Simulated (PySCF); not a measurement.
# USVWN5/aug-cc-pVTZ run of OH (SMILES [OH])

Aim: the vertical electron affinity of OH at USVWN5/aug-cc-pVTZ, from 2 runs. The job is set up through a Python script.

Program for the calculation: PySCF 2.14.0.

2 further runs of the same task are left out: 2 set aside as unsound or not needed.

## (1) Starting point

The species is OH (2 atoms), meant as a doublet with charge 0. As SMILES, `[OH]`. The shape is that of a PBE0-D4/def2-TZVP optimisation.

Bond lengths: O1–H2 0.973 Å.

## (2) A single-point energy at USVWN5/aug-cc-pVTZ

calc.py

```python
from pyscf import gto, dft

mol = gto.M(
    atom=[
    ('O', (0.415880, -0.133150, 0.214550)),
    ('H', (-0.415880, 0.133150, -0.214550)),
],
    basis='aug-cc-pvtz',
    spin=1,
    verbose=4,
    max_memory=1860,
)

myscf = dft.UKS(mol, xc='svwn')
myscf.grids.level = 5
myscf.conv_tol = 1e-10
myscf.kernel()
if not myscf.converged:
    myscf = myscf.newton().run(myscf.mo_coeff, myscf.mo_occ)

e_tot = myscf.e_tot
print('Final energy', e_tot)
```

On the command line:

```
$ OMP_NUM_THREADS=1 python calc.py
```

Log:

```text
PySCF version 2.14.0

[INPUT] num. atoms = 2
[INPUT] num. electrons = 9
[INPUT] charge = 0
[INPUT] spin (= nelec alpha-beta = 2S) = 1
[INPUT] symmetry False subgroup None
[INPUT] Mole.unit = angstrom
[INPUT] Symbol           X                Y                Z      unit          X                Y                Z       unit  Magmom
[INPUT]  1 O      0.415880000000  -0.133150000000   0.214550000000 AA    0.785899300684  -0.251617033486   0.405440740025 Bohr   0.0
[INPUT]  2 H     -0.415880000000   0.133150000000  -0.214550000000 AA   -0.785899300684   0.251617033486  -0.405440740025 Bohr   0.0

nuclear repulsion = 4.35057424174363
number of shells = 22
number of NR pGTOs = 83
number of NR cGTOs = 69
basis = aug-cc-pvtz
ecp = {}

******** <class 'pyscf.dft.uks.UKS'> ********
method = UKS
initial guess = minao
damping factor = 0
level_shift factor = 0
DIIS = <class 'pyscf.scf.diis.CDIIS'>
diis_start_cycle = 1
diis_space = 8
diis_damp = 0
SCF conv_tol = 1e-10
SCF conv_tol_grad = None
SCF max_cycles = 50
direct_scf = True
direct_scf_tol = 1e-13
number electrons alpha = 5  beta = 4
XC library pyscf.dft.libxc version 7.0.0
    S. Lehtola, C. Steigemann, M. J.T. Oliveira, and M. A.L. Marques.,  SoftwareX 7, 1–5 (2018)
XC functionals = svwn
    P. A. M. Dirac.,  Math. Proc. Cambridge Philos. Soc. 26, 376 (1930)
    F. Bloch.,  Z. Phys. 57, 545 (1929)
    S. H. Vosko, L. Wilk, and M. Nusair.,  Can. J. Phys. 58, 1200 (1980)
radial grids:
    Treutler-Ahlrichs [JCP 102, 346 (1995); DOI:10.1063/1.469408] (M4) radial grids

becke partition: Becke, JCP 88, 2547 (1988); DOI:10.1063/1.454033
pruning grids: <function nwchem_prune>
grids dens level: 5
symmetrized grids: False
atomic radii adjust function: <function treutler_atomic_radii_adjust>
small_rho_cutoff = 0
Set gradient conv threshold to 1e-05
tot grids = 66520
init E= -75.1417093942959
[... the frontier-level lines of each cycle are left out ...]


cycle= 1 E= -75.171228979316  delta_E= -0.0295  |g|= 0.268  |ddm|= 0.592
cycle= 2 E= -75.1092893656532  delta_E= 0.0619  |g|= 0.496  |ddm|= 0.71
cycle= 3 E= -75.1996630598513  delta_E= -0.0904  |g|= 0.0487  |ddm|= 0.647
cycle= 4 E= -75.2003365541295  delta_E= -0.000673  |g|= 0.0179  |ddm|= 0.0226
cycle= 5 E= -75.2004482824356  delta_E= -0.000112  |g|= 0.00254  |ddm|= 0.00769
cycle= 6 E= -75.2004504580292  delta_E= -2.18e-06  |g|= 0.000565  |ddm|= 0.0012
cycle= 7 E= -75.2004505670484  delta_E= -1.09e-07  |g|= 7.61e-05  |ddm|= 0.000273
cycle= 8 E= -75.2004505700694  delta_E= -3.02e-09  |g|= 1.22e-05  |ddm|= 6.11e-05
cycle= 9 E= -75.2004505701571  delta_E= -8.77e-11  |g|= 1.38e-06  |ddm|= 1.06e-05
Extra cycle  E= -75.2004505701588  delta_E= -1.69e-12  |g|= 6.82e-07  |ddm|= 1.83e-06
converged SCF energy = -75.2004505701588  <S^2> = 0.75228589  2S+1 = 2.0022846
Final energy -75.20045057015882
```

Run time: 3 s. Hardware: 1 thread of Arm Neoverse V2, shared host; peak memory 0.2 GiB.

## (3) The singlet anion

calc.py

```python
from pyscf import gto, dft

mol = gto.M(
    atom='''
O      0.785899    -0.251617     0.405441
H     -0.785899     0.251617    -0.405441
''',
    max_memory=1860,
    spin=0,
    unit='bohr',
    charge=-1,
    basis='aug-cc-pvtz',
    verbose=3,
)

calc0 = dft.RKS(mol)
calc0.xc = 'svwn'
calc0.conv_tol = 1e-10
calc0.grids.level = 5
calc0.kernel()
if not calc0.converged:
    calc0 = calc0.newton().run(calc0.mo_coeff, calc0.mo_occ)

e_final = calc0.e_tot
print(f'total energy: {e_final:.8f} hartree')
```

On the command line:

```
$ OMP_NUM_THREADS=1 python calc.py
```

Log:

```text
converged SCF energy = -75.2872555508302
total energy: -75.28725555 hartree
```

Wall time 1.9 s (1 thread of Arm Neoverse V2, shared host); peak memory 0.2 GiB.

## (4) Results

Level: USVWN5/aug-cc-pVTZ.

| quantity | value |
| --- | --- |
| doublet OH: total energy | -75.20045 Eh |
| doublet OH: dipole moment | 1.65 D |
| doublet OH: HOMO energy (highest over α and β) | -7.42 eV |
| doublet OH: LUMO energy (lowest over α and β) | -7.25 eV |
| doublet OH: ⟨S²⟩ | 0.752 |
| singlet anion: total energy | -75.28726 Eh |
| singlet anion: HOMO energy | 2.01 eV |
| singlet anion: LUMO energy | 3.70 eV |
| singlet anion: HOMO–LUMO gap (to an unbound level, set by the basis) | 1.69 eV |
| vertical electron affinity (to the singlet anion) | 2.362 eV |

What this shows: At fixed nuclei the extra electron is bound by 2.36 eV (54 kcal/mol). The HOMO (singlet anion) lies at positive energy, 2.01 eV, as semi-local functionals often give for anions; only total energies tell whether the electron is bound.
